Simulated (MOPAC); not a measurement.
Input for MOPAC: PM7 on S2, 2S+1 = 3, a point of a bond scan (R = 2.094 Å).

```
PM7 1SCF PRECISE CHARGE=0 UHF MS=1 THREADS=1
S2

S     -0.00000000 1    -0.00000000 1    -0.95183732 1
S      0.00000000 1     0.00000000 1     1.14220478 1
```

The log:

```
*******************************************************************************
 **                                                                           **
 **                              MOPAC v23.2.5                                **
 **                                                                           **
 *******************************************************************************
 ** MOPAC's Digital Object Identifier: https://doi.org/10.5281/zenodo.6511958 **
 **                                                                           **
 ** Please cite the open-source release paper for use of this MOPAC version:  **
 ** J. E. Moussa and J. J. P. Stewart (2026)                                  **
 ** MOPAC: An open-source semiempirical molecular orbital program             **
 ** J. Open Source Softw., 11(119), 8025, https://doi.org/10.21105/joss.08025 **
 *******************************************************************************

                              PM7 CALCULATION RESULTS

 *******************************************************************************
 *  PM7        - The PM7 Hamiltonian to be used
 *  UHF        - UNRESTRICTED HARTREE-FOCK CALCULATION
 *
 *
 *
 *                 CHARGE ON SYSTEM = 0
 *
 *
 *
 *  MS=        - IN MECI, MAGNETIC COMPONENT OF SPIN =  1.0
 *  PRECISE    - TIGHTER CRITERIA TO BE USED
 *  1SCF       - DO 1 SCF AND THEN STOP
 *  THREADS=1  - MULTI-THREADING NOT USED
 *  T=         - A TIME OF 172800.0 SECONDS REQUESTED
 *  DUMP=N     - RESTART FILE WRITTEN EVERY 7200.0 SECONDS REQUESTED
 *******************************************************************************
PM7 1SCF PRECISE CHARGE=0 UHF MS=1 THREADS=1
 S2

   ATOM   CHEMICAL          X               Y               Z
  NUMBER   SYMBOL      (ANGSTROMS)     (ANGSTROMS)     (ANGSTROMS)

     1       S         -0.00000000  *  -0.00000000  *  -0.95183732  *
     2       S          0.00000000  *   0.00000000  *   1.14220478  *



          CARTESIAN COORDINATES

    NO.       ATOM           X           Y           Z

     1         S         -0.0000     -0.0000     -0.9518
     2         S          0.0000      0.0000      1.1422

 General Reference for PM7:
 "Optimization of Parameters for Semiempirical Methods VI: More Modifications to the
 NDDO Approximations and Re-optimization of Parameters", J. J. P. Stewart, J. Mol. Mod., 1:32, 19 (2013)
 https://link.springer.com/article/10.1007/s00894-012-1667-x

           Empirical Formula: S2  =     2 atoms



      MOLECULAR POINT GROUP   :   D*h


          UHF CALCULATION, NO. OF ALPHA ELECTRONS =    7
                           NO. OF BETA  ELECTRONS =    5

 -------------------------------------------------------------------------------
 PM7 1SCF PRECISE CHARGE=0 UHF MS=1 THREADS=1
 S2



     1SCF WAS SPECIFIED, SO BFGS WAS NOT USED
     SCF FIELD WAS ACHIEVED


                              PM7 CALCULATION
                                                       MOPAC v23.2.5 Linux




          FINAL HEAT OF FORMATION =         47.23160 KCAL/MOL =     197.61701 KJ/MOL


          COSMO AREA              =         86.24 SQUARE ANGSTROMS
          COSMO VOLUME            =         70.85 CUBIC ANGSTROMS

          IONIZATION POTENTIAL    =          9.233946 EV
          ALPHA SOMO LUMO (EV)    =         -9.234 -1.711
          BETA  SOMO LUMO (EV)    =        -10.075 -2.804
          NO. OF ALPHA ELECTRONS  =          7
          NO. OF BETA  ELECTRONS  =          5
          MOLECULAR WEIGHT        =         64.1200         POINT GROUP:  D*h

          MOLECULAR DIMENSIONS (Angstroms)

            Atom       Atom       Distance
            S     2    S     1     2.09404
            S     2    S     1     0.00000
            S     1    S     2     0.00000


          SCF CALCULATIONS        =          1





   ATOM   CHEMICAL          X               Y               Z
  NUMBER   SYMBOL      (ANGSTROMS)     (ANGSTROMS)     (ANGSTROMS)

     1       S         -0.00000000  *  -0.00000000  *  -0.95183732  *
     2       S          0.00000000  *   0.00000000  *   1.14220478  *

                             CARTESIAN COORDINATES

   1    S       -0.000000000    -0.000000000    -0.951837320
   2    S        0.000000000     0.000000000     1.142204780


           Empirical Formula: S2  =     2 atoms



      MOLECULAR POINT GROUP   :   D*h


          ALPHA EIGENVALUES
 -27.85321 -22.19546 -11.80122 -11.23255 -11.23255  -9.23395  -9.23395  -1.71140
  -0.73092  -0.60987  -0.60987  -0.39104  -0.39104  -0.36780  -0.36780  -0.24463
  -0.24463   0.31747


           BETA EIGENVALUES
 -25.53490 -18.90284 -11.26846 -10.07526 -10.07526  -2.80362  -2.80362  -1.31796
  -0.58436  -0.47591  -0.47591  -0.11582  -0.11582  -0.06586  -0.06586   0.04653
   0.04653   0.49434


              NET ATOMIC CHARGES AND DIPOLE CONTRIBUTIONS

  ATOM NO.   TYPE          CHARGE      No. of ELECS.   s-Pop       p-Pop       d-Pop
    1          S          -0.000000        6.0000     1.96671     3.95802     0.07527
    2          S           0.000000        6.0000     1.96671     3.95802     0.07527
 DIPOLE           X         Y         Z       TOTAL
 POINT-CHG.     0.000     0.000     0.000     0.000
 HYBRID         0.000    -0.000    -0.000     0.000
 SUM            0.000    -0.000     0.000     0.000


          ATOMIC ORBITAL ELECTRON POPULATIONS

     Atom    s        px        py        pz      x^2-y^2     xz        z^2       yz        xy
    1  S   1.96671   1.47810   1.47810   1.00182   0.00000   0.02190   0.03146   0.02190   0.00000
    2  S   1.96671   1.47810   1.47810   1.00182   0.00000   0.02190   0.03146   0.02190   0.00000


                    (SZ)    =    1.000000
                    (S**2)  =    2.037133


          ATOMIC ORBITAL SPIN POPULATIONS

    Atom   Total    s     px     py     pz   x^2-y^2  xz     z^2    yz     xy
         Atomic
    1  S  1.0000  0.007  0.509  0.509 -0.013 -0.000 -0.009  0.006 -0.009  0.000
    2  S  1.0000  0.007  0.509  0.509 -0.013 -0.000 -0.009  0.006 -0.009  0.000

 **********************
 *                    *
 * JOB ENDED NORMALLY *
 *                    *
 **********************




 == MOPAC DONE ==
```

The run finished.

Cost: very roughly 0.04 core-seconds.
